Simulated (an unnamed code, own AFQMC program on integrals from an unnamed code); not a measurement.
# CHB (singlet): AFQMC on the coupled-cluster ladder at distance B1–C2 = 4.696 Å, 6-31G

Aim: compute CHB (singlet) with auxiliary-field quantum Monte Carlo on the same integrals as coupled cluster, and set the energies side by side.

The runs use the unnamed code, Gaussian basis, and an in-house AFQMC program on its integrals; all values are calculated; 6-31G, frozen cores.

The runs, in order: Full CI; PBE (unrestricted); CCSD(T) on RHF; Full CI in the symmetry of the determinant; r2SCAN (unrestricted); Full CI; PBE0 (unrestricted); B3LYP (unrestricted); CCSDT(Q) on RHF; wB97M-V (unrestricted); CCSDTQ on RHF; B2PLYP (unrestricted); Phaseless AFQMC, CISD trial on RHF; Free-projection AFQMC, CISD trial on RHF; Phaseless AFQMC, CID trial on RHF; UHF; CCSD(T) on UHF; Full CI; Full CI (triplet); CCSDT(Q) on UHF; Phaseless AFQMC, CISD trial on UHF; Free-projection AFQMC, CISD trial on UHF.

5 further runs of the same task are left out: 5 that didn't finish.

## 1. The geometry

The geometry derives from a PBE0/def2-TZVP stationary point (not a proven minimum). One bond is set to the value named and the two fragments are kept rigid.

3 atoms, charge 0, spin multiplicity 1.

Atoms are counted from 1 here; the program's logs count them from 0.

Bond lengths: C2–H3 1.083 Å.

## 2. Full CI

The input, in.yaml:

```yaml
crystal:
  periodic: [false, false, false]
  atoms:
    - {symbol: B, position_ang: [0.000000, 0.245954, 3.383025]}
    - {symbol: C, position_ang: [0.000000, -0.451430, -1.260904]}
    - {symbol: H, position_ang: [0.000000, 0.205476, -2.122121]}
basis:
  gaussian: {orbitals: 6-31G}
correlation: {method: fci, electrons: outside_noble_gas}
```

The run is started by

```bash
$ dft run in.yaml --threads 1 --pin off --events-out ev --progress --plain --max-ram 24576MiB --backend cuda --devices 0, --max-vram 18GiB
```

The log of the run (excerpt; [...] marks lines left out):

```text
Functional definition: HF
  name "HF"
  cite "Fock, Z. Phys. 61, 126 (1930) doi:10.1007/BF01340294"
  parent pbe
[...]
430 factors; integrals over basis functions are off by at most 7.7e-8 eV
[...]
mean field -1703.27311015 eV, -62.5941322780 hartree, gradient 1.1e-6 eV, S^2 0.000000; 13 other end points of the search recorded, 0 dependent functions left out; unrestricted orbitals would lower it
[...]
determinant -1703.27311015 eV, -62.5941322780 hartree, with singles and doubles -1709.51660621 eV, -62.8235765263 hartree
determinant -1702.98822201 eV, -62.5836628321 hartree, with singles and doubles -1709.39813416 eV, -62.8192227588 hartree
determinant -1703.27311015 eV, -62.5941322780 hartree, with singles and doubles -1710.65908245 eV, -62.8655617537 hartree
determinant -1702.98822201 eV, -62.5836628321 hartree, with singles and doubles -1710.66994691 eV, -62.8659610151 hartree
unrestricted determinant -1708.16466743 eV, -62.7738936924 hartree, S^2 1.3335
2 core orbitals not correlated: weight in the atoms' cores, before any rotation towards them, 1.000 or more for the frozen orbitals, at most 0.000 for the correlated occupied ones
reference -1703.27311015 eV, -62.5941322780 hartree; 4, 4 occupied and 14, 14 virtual orbitals, 430 factors
state -1710.97510794 eV, -62.8771754764 hartree
2 core orbitals not correlated: weight in the atoms' cores, before any rotation towards them, 1.000 or more for the frozen orbitals, at most 0.000 for the correlated occupied ones
state -1710.97514469 eV, -62.8771768268 hartree
Total energy: -1710.97514469 eV, -62.8771768268 hartree
```

Run time: 13 s. Hardware: 1 × NVIDIA H100 80GB HBM3 with 1 thread of AMD EPYC 7R13 (Zen 3), shared host; peak host memory 1.6 GiB.

From the report: 4,681,152 determinants, symmetry A''.

## 3. PBE (unrestricted)

in.yaml, as its differences from that of step 2:

```diff
@@ -8,2 +8,4 @@
   gaussian: {orbitals: 6-31G}
-correlation: {method: fci, electrons: outside_noble_gas}
+magnetization: {spin_polarized: true, initial_magnetization: 0}
+hamiltonian: {xc: {name: PBE}}
+output: {orbitals: {seedname: orbitals}}
```

The run is started by

```bash
$ dft run in.yaml --threads 1 --pin off --events-out ev --progress --plain --max-ram 8192MiB --backend cpu
```

The log of the run (excerpt; [...] marks lines left out):

```text
Functional definition: PBE
  name "PBE"
  cite "Perdew, Burke & Ernzerhof, Phys. Rev. Lett. 77, 3865 (1996) doi:10.1103/PhysRevLett.77.3865"
  parent pbe
[...]
285 factors; integrals over basis functions are off by at most 3.1e-4 eV
[...]
mean field -1714.38799197 eV, -63.0025966510 hartree, gradient 4.2e-6 eV, S^2 1.091387; 20 other end points of the search recorded, 0 dependent functions left out
reference -1714.38802066 eV, -63.0025977054 hartree; 6, 6 occupied and 14, 14 virtual orbitals, 285 factors
Total energy: -1714.38802066 eV, -63.0025977054 hartree
```

Wall time 5.5 s (1 thread of AMD EPYC 7R13 (Zen 3), shared host); peak memory 1.6 GiB.

From the report: ⟨S²⟩ of the determinant 1.091 (pure singlet: 0.00). The determinant is far from a pure spin state, so its energy mixes those of several spin states (harmless only where they are near-degenerate, as at dissociation).

## 4. CCSD(T) on RHF

in.yaml, as its differences from that of step 3:

```diff
@@ -8,4 +8,3 @@
   gaussian: {orbitals: 6-31G}
-magnetization: {spin_polarized: true, initial_magnetization: 0}
-hamiltonian: {xc: {name: PBE}}
-output: {orbitals: {seedname: orbitals}}
+magnetization: {spin_polarized: false}
+correlation: {method: ccsd_t, electrons: outside_noble_gas, hamiltonian_folder: ham}
```

The run is started by

```bash
$ dft run in.yaml --threads 1 --pin off --events-out ev --progress --plain --max-ram 24576MiB --backend cuda --devices 0, --max-vram 18GiB
```

The log of the run (excerpt; [...] marks lines left out):

```text
Functional definition: HF
  name "HF"
  cite "Fock, Z. Phys. 61, 126 (1930) doi:10.1007/BF01340294"
  parent pbe
[...]
285 factors; integrals over basis functions are off by at most 3.1e-4 eV
[...]
mean field -1703.27315671 eV, -62.5941339891 hartree, gradient 1.1e-6 eV, S^2 0.000000; 16 other end points of the search recorded, 0 dependent functions left out; unrestricted orbitals would lower it
[...]
reference -1703.27315671 eV, -62.5941339891 hartree; 4, 4 occupied and 14, 14 virtual orbitals, 285 factors
second order -5.88711332 eV of doubles, -0.00000000 eV of singles
cycle   1  -4.06100655 eV  change    -1.4e0 eV  update   1.6e-1
[...]
cycle  39  -7.38590335 eV  change    2.2e-7 eV  update   2.6e-7
perturbative correction -0.55247660 eV, -0.0203031404 hartree
WARN: these amplitudes may be one of several solutions (largest doubles amplitude 0.94, level shift 10.45 eV)
Total energy: -1711.21153666 eV, -62.8858640713 hartree
```

It took 11 s on 1 × NVIDIA H100 80GB HBM3 with 1 thread of AMD EPYC 7R13 (Zen 3), shared host; peak host memory 1.6 GiB.

From the report: correlation -7.9384 eV; T1 0.078; largest double amplitude 0.94. The report flags that the cluster equations may have other roots.

This run also writes the integrals to the folder ham.

## 5. Full CI in the symmetry of the determinant

The input, in.yaml:

```yaml
crystal:
  periodic: [false, false, false]
  atoms:
    - {symbol: B, position_ang: [0.000000, 0.245954, 3.383025]}
    - {symbol: C, position_ang: [0.000000, -0.451430, -1.260904]}
    - {symbol: H, position_ang: [0.000000, 0.205476, -2.122121]}
basis:
  gaussian: {orbitals: 6-31G, occupation: {up: {"A'": 6}, down: {"A'": 6}}}
correlation: {method: fci, electrons: outside_noble_gas}
```

Same command.

The log of the run (excerpt; [...] marks lines left out):

```text
Functional definition: HF
  name "HF"
  cite "Fock, Z. Phys. 61, 126 (1930) doi:10.1007/BF01340294"
  parent pbe
[...]
the irreps are read with x along [0.000, 1.000, 0.000], y along [0.000, 0.000, 1.000] and z along [1.000, 0.000, 0.000] of the geometry given
430 factors; integrals over basis functions are off by at most 7.7e-8 eV
[...]
unrestricted determinant -1708.16443350 eV, -62.7738850958 hartree, S^2 1.3337
2 core orbitals not correlated: weight in the atoms' cores, before any rotation towards them, 1.000 or more for the frozen orbitals, at most 0.000 for the correlated occupied ones
reference -1703.27311015 eV, -62.5941322780 hartree; 4, 4 occupied and 14, 14 virtual orbitals, 430 factors
state -1710.97270775 eV, -62.8770872707 hartree
Total energy: -1710.97270775 eV, -62.8770872707 hartree
```

Wall time 10 s (1 × NVIDIA H100 80GB HBM3 with 1 thread of AMD EPYC 7R13 (Zen 3), shared host); peak host memory 1.6 GiB.

From the report: 4,682,448 determinants, symmetry A'.

## 6. r2SCAN (unrestricted)

in.yaml, as its differences from that of step 5:

```diff
@@ -7,3 +7,4 @@
 basis:
-  gaussian: {orbitals: 6-31G, occupation: {up: {"A'": 6}, down: {"A'": 6}}}
-correlation: {method: fci, electrons: outside_noble_gas}
+  gaussian: {orbitals: 6-31G}
+magnetization: {spin_polarized: true, initial_magnetization: 0}
+hamiltonian: {xc: {name: r2SCAN}}
```

The run is started by

```bash
$ dft run in.yaml --threads 1 --pin off --events-out ev --progress --plain --max-ram 8192MiB --backend cpu
```

The log of the run (excerpt; [...] marks lines left out):

```text
Functional definition: r2SCAN
  name "r2SCAN"
  cite "Furness, Kaplan, Ning, Perdew & Sun, J. Phys. Chem. Lett. 11, 8208 (2020) doi:10.1021/acs.jpclett.0c02405"
  cite "Furness, Kaplan, Ning, Perdew & Sun, J. Phys. Chem. Lett. 11, 9248 (2020) doi:10.1021/acs.jpclett.0c03077"
  parent r2scan
[...]
285 factors; integrals over basis functions are off by at most 3.1e-4 eV
[...]
mean field -1715.97791353 eV, -63.0610251907 hartree, gradient 1.5e-6 eV, S^2 1.330993; 18 other end points of the search recorded, 0 dependent functions left out
reference -1715.97792191 eV, -63.0610254985 hartree; 6, 6 occupied and 14, 14 virtual orbitals, 285 factors
Total energy: -1715.97792191 eV, -63.0610254985 hartree
```

Wall time 21 s (1 thread of AMD EPYC 7R13 (Zen 3), shared host); peak memory 1.6 GiB.

From the report: ⟨S²⟩ of the determinant 1.331 (pure singlet: 0.00). The determinant is far from a pure spin state, so its energy mixes those of several spin states (harmless only where they are near-degenerate, as at dissociation).

## 7. Full CI

The input, in.yaml:

```yaml
hamiltonian:
  integrals:
    folder: ../ham
correlation: {method: fci}
```

The run is started by

```bash
$ dft run in.yaml --threads 1 --pin off --events-out ev --progress --plain --max-ram 24576MiB --backend cuda --devices 0, --max-vram 18GiB
```

The log of the run:

```text
Functional definition: HF
  name "HF"
  cite "Fock, Z. Phys. 61, 126 (1930) doi:10.1007/BF01340294"
  parent pbe
  exchange = exact_x
  correlation = 0
reference -1703.27315671 eV, -62.5941339891 hartree; 4, 4 occupied and 14, 14 virtual orbitals, 285 factors
state -1710.97511776 eV, -62.8771758372 hartree
Total energy: -1710.97511776 eV, -62.8771758372 hartree
```

It took 9.5 s on 1 × NVIDIA H100 80GB HBM3 with 1 thread of AMD EPYC 7R13 (Zen 3), shared host; peak host memory 1.6 GiB.

From the report: 4,681,152 determinants.

## 8. PBE0 (unrestricted)

The input, in.yaml:

```yaml
crystal:
  periodic: [false, false, false]
  atoms:
    - {symbol: B, position_ang: [0.000000, 0.245954, 3.383025]}
    - {symbol: C, position_ang: [0.000000, -0.451430, -1.260904]}
    - {symbol: H, position_ang: [0.000000, 0.205476, -2.122121]}
basis:
  gaussian: {orbitals: 6-31G}
magnetization: {spin_polarized: true, initial_magnetization: 0}
hamiltonian: {xc: {name: PBE0}}
output: {orbitals: {seedname: orbitals}}
```

The run is started by

```bash
$ dft run in.yaml --threads 1 --pin off --events-out ev --progress --plain --max-ram 8192MiB --backend cpu
```

The log of the run (excerpt; [...] marks lines left out):

```text
Functional definition: PBE0
  name "PBE0"
  cite "Adamo & Barone, J. Chem. Phys. 110, 6158 (1999) doi:10.1063/1.478522"
  cite "Perdew, Burke & Ernzerhof, Phys. Rev. Lett. 77, 3865 (1996) doi:10.1103/PhysRevLett.77.3865"
  parent pbe
[...]
285 factors; integrals over basis functions are off by at most 3.1e-4 eV
[...]
mean field -1714.83227573 eV, -63.0189237782 hartree, gradient 9.4e-6 eV, S^2 1.189367; 9 other end points of the search recorded, 0 dependent functions left out
reference -1714.83229709 eV, -63.0189245628 hartree; 6, 6 occupied and 14, 14 virtual orbitals, 285 factors
Total energy: -1714.83229709 eV, -63.0189245628 hartree
```

Run time: 4.2 s. Hardware: 1 thread of AMD EPYC 7R13 (Zen 3), shared host; peak memory 1.6 GiB.

From the report: ⟨S²⟩ of the determinant 1.189 (pure singlet: 0.00). The determinant is far from a pure spin state, so its energy mixes those of several spin states (harmless only where they are near-degenerate, as at dissociation).

## 9. B3LYP (unrestricted)

in.yaml, as its differences from that of step 8:

```diff
@@ -9,3 +9,2 @@
 magnetization: {spin_polarized: true, initial_magnetization: 0}
-hamiltonian: {xc: {name: PBE0}}
-output: {orbitals: {seedname: orbitals}}
+hamiltonian: {xc: {name: B3LYP}}
```

Launched as before.

The log of the run (excerpt; [...] marks lines left out):

```text
Functional definition: B3LYP
  name "B3LYP"
  cite "Stephens, Devlin, Chabalowski & Frisch, J. Phys. Chem. 98, 11623 (1994) doi:10.1021/j100096a001"
  cite "Becke, Phys. Rev. A 38, 3098 (1988) doi:10.1103/PhysRevA.38.3098"
  cite "Lee, Yang & Parr, Phys. Rev. B 37, 785 (1988) doi:10.1103/PhysRevB.37.785"
  cite "Vosko, Wilk & Nusair, Can. J. Phys. 58, 1200 (1980) doi:10.1139/p80-159"
[...]
285 factors; integrals over basis functions are off by at most 3.1e-4 eV
[...]
mean field -1717.60764374 eV, -63.1209166713 hartree, gradient 2.0e-6 eV, S^2 1.043228; 10 other end points of the search recorded, 0 dependent functions left out
reference -1717.60786320 eV, -63.1209247362 hartree; 6, 6 occupied and 14, 14 virtual orbitals, 285 factors
Total energy: -1717.60786320 eV, -63.1209247362 hartree
```

Wall time 5.5 s (1 thread of AMD EPYC 7R13 (Zen 3), shared host); peak memory 1.6 GiB.

From the report: ⟨S²⟩ of the determinant 1.043 (pure singlet: 0.00). The determinant is far from a pure spin state, so its energy mixes those of several spin states (harmless only where they are near-degenerate, as at dissociation).

## 10. CCSDT(Q) on RHF

in.yaml, as its differences from that of step 9:

```diff
@@ -8,3 +8,3 @@
   gaussian: {orbitals: 6-31G}
-magnetization: {spin_polarized: true, initial_magnetization: 0}
-hamiltonian: {xc: {name: B3LYP}}
+magnetization: {spin_polarized: false}
+correlation: {method: ccsdt_q, electrons: outside_noble_gas}
```

The run is started by

```bash
$ dft run in.yaml --threads 1 --pin off --events-out ev --progress --plain --max-ram 24576MiB --backend cuda --devices 0, --max-vram 18GiB
```

The log of the run (excerpt; [...] marks lines left out):

```text
Functional definition: HF
  name "HF"
  cite "Fock, Z. Phys. 61, 126 (1930) doi:10.1007/BF01340294"
  parent pbe
[...]
430 factors; integrals over basis functions are off by at most 7.7e-8 eV
[...]
mean field -1703.27311015 eV, -62.5941322780 hartree, gradient 1.1e-6 eV, S^2 0.000000; 16 other end points of the search recorded, 0 dependent functions left out; unrestricted orbitals would lower it
[...]
reference -1703.27311015 eV, -62.5941322780 hartree; 4, 4 occupied and 14, 14 virtual orbitals, 430 factors
second order -5.88722751 eV of doubles, -0.00000000 eV of singles
cycle   1  -4.06103284 eV  change    -1.4e0 eV  update   1.6e-1
[...]
cycle 115  -7.67525035 eV  change   -4.4e-8 eV  update   1.0e-7
perturbative correction 0.00850137 eV, 0.0003124196 hartree
WARN: these amplitudes may be one of several solutions (largest doubles amplitude 0.98, level shift 10.45 eV)
Total energy: -1710.93985913 eV, -62.8758801062 hartree
```

It took 10 s on 1 × NVIDIA H100 80GB HBM3 with 1 thread of AMD EPYC 7R13 (Zen 3), shared host; peak host memory 1.6 GiB.

From the report: correlation -7.6667 eV; T1 0.174; largest double amplitude 0.98. The report flags that the cluster equations may have other roots.

## 11. wB97M-V (unrestricted)

in.yaml, as its differences from that of step 10:

```diff
@@ -8,3 +8,4 @@
   gaussian: {orbitals: 6-31G}
-magnetization: {spin_polarized: false}
-correlation: {method: ccsdt_q, electrons: outside_noble_gas}
+magnetization: {spin_polarized: true, initial_magnetization: 0}
+hamiltonian: {xc: {name: wB97M-V}}
+output: {orbitals: {seedname: orbitals}}
```

The run is started by

```bash
$ dft run in.yaml --threads 1 --pin off --events-out ev --progress --plain --max-ram 8192MiB --backend cpu
```

The log of the run (excerpt; [...] marks lines left out):

```text
Functional definition: wB97M-V
  name "wB97M-V"
  cite "Mardirossian & Head-Gordon, J. Chem. Phys. 144, 214110 (2016) doi:10.1063/1.4952647"
  cite "Becke, J. Chem. Phys. 107, 8554 (1997) doi:10.1063/1.475007"
  cite "Vydrov & Van Voorhis, J. Chem. Phys. 133, 244103 (2010) doi:10.1063/1.3521275"
  # Of w^i u^j: cxij and so on, Table III.
[...]
  gx(w, u) = 1 - cx + cx01*u + cx10*w
[...]
285 factors; integrals over basis functions are off by at most 3.1e-4 eV
91 factors; integrals over basis functions are off by at most 1.3e-5 eV
[...]
mean field -1716.54294604 eV, -63.0817897523 hartree, gradient 6.4e-6 eV, S^2 1.001159; 13 other end points of the search recorded, 0 dependent functions left out
reference -1716.54297600 eV, -63.0817908535 hartree; 6, 6 occupied and 14, 14 virtual orbitals, 285 factors
Total energy: -1716.54297600 eV, -63.0817908535 hartree
```

Wall time 26 s (1 thread of AMD EPYC 7R13 (Zen 3), shared host); peak memory 1.6 GiB.

From the report: ⟨S²⟩ of the determinant 1.001 (pure singlet: 0.00). The determinant is far from a pure spin state, so its energy mixes those of several spin states (harmless only where they are near-degenerate, as at dissociation).

## 12. CCSDTQ on RHF

in.yaml, as its differences from that of step 11:

```diff
@@ -8,4 +8,3 @@
   gaussian: {orbitals: 6-31G}
-magnetization: {spin_polarized: true, initial_magnetization: 0}
-hamiltonian: {xc: {name: wB97M-V}}
-output: {orbitals: {seedname: orbitals}}
+magnetization: {spin_polarized: false}
+correlation: {method: ccsdtq, electrons: outside_noble_gas}
```

The run is started by

```bash
$ dft run in.yaml --threads 1 --pin off --events-out ev --progress --plain --max-ram 24576MiB --backend cuda --devices 0, --max-vram 18GiB
```

The log of the run (excerpt; [...] marks lines left out):

```text
Functional definition: HF
  name "HF"
  cite "Fock, Z. Phys. 61, 126 (1930) doi:10.1007/BF01340294"
  parent pbe
[...]
430 factors; integrals over basis functions are off by at most 7.7e-8 eV
[...]
mean field -1703.27311015 eV, -62.5941322780 hartree, gradient 1.1e-6 eV, S^2 0.000000; 16 other end points of the search recorded, 0 dependent functions left out; unrestricted orbitals would lower it
[...]
reference -1703.27311015 eV, -62.5941322780 hartree; 4, 4 occupied and 14, 14 virtual orbitals, 430 factors
second order -5.88722751 eV of doubles, -0.00000000 eV of singles
cycle   1  -4.06103262 eV  change    -1.4e0 eV  update   1.6e-1
[...]
the amplitudes didn't converge, or were refused; trying again from the screening CCSD amplitudes
[...]
cycle 297  -7.68159854 eV  change    9.5e-8 eV  update   3.1e-7
WARN: these amplitudes may be one of several solutions (largest doubles amplitude 0.99, level shift 10.45 eV)
Total energy: -1710.95470869 eV, -62.8764258177 hartree
```

Wall time 31 s (1 × NVIDIA H100 80GB HBM3 with 1 thread of AMD EPYC 7R13 (Zen 3), shared host); peak host memory 1.6 GiB.

From the report: correlation -7.6816 eV; T1 0.143; largest double amplitude 0.99. The report flags that the cluster equations may have other roots.

## 13. B2PLYP (unrestricted)

in.yaml, as its differences from that of step 12:

```diff
@@ -8,3 +8,4 @@
   gaussian: {orbitals: 6-31G}
-magnetization: {spin_polarized: false}
-correlation: {method: ccsdtq, electrons: outside_noble_gas}
+magnetization: {spin_polarized: true, initial_magnetization: 0}
+hamiltonian: {xc: {name: B2PLYP}}
+correlation: {electrons: outside_noble_gas}
```

The run is started by

```bash
$ dft run in.yaml --threads 1 --pin off --events-out ev --progress --plain --max-ram 8192MiB --backend cpu
```

The log of the run (excerpt; [...] marks lines left out):

```text
Functional definition: B2PLYP
  name "B2PLYP"
  cite "Grimme, J. Chem. Phys. 124, 034108 (2006) doi:10.1063/1.2148954"
  cite "Becke, Phys. Rev. A 38, 3098 (1988) doi:10.1103/PhysRevA.38.3098"
  cite "Lee, Yang & Parr, Phys. Rev. B 37, 785 (1988) doi:10.1103/PhysRevB.37.785"
[...]
285 factors; integrals over basis functions are off by at most 3.1e-4 eV
[...]
mean field -1714.43644001 eV, -63.0043770836 hartree, gradient 3.3e-12 eV, S^2 1.157799; 12 other end points of the search recorded, 0 dependent functions left out
2 core orbitals not correlated: weight in the atoms' cores, before any rotation towards them, 1.000 or more for the frozen orbitals, at most 0.000 for the correlated occupied ones
reference -1714.43657862 eV, -63.0043821775 hartree; 4, 4 occupied and 14, 14 virtual orbitals, 285 factors
second order -2.28843640 eV of doubles, -0.00000000 eV of singles
Total energy: -1715.05445645 eV, -63.0270887689 hartree
```

It took 11 s on 1 thread of AMD EPYC 7R13 (Zen 3), shared host; peak memory 1.6 GiB.

From the report: ⟨S²⟩ of the determinant 1.158 (pure singlet: 0.00). The determinant is far from a pure spin state, so its energy mixes those of several spin states (harmless only where they are near-degenerate, as at dissociation).

[end of part 1 of 2]
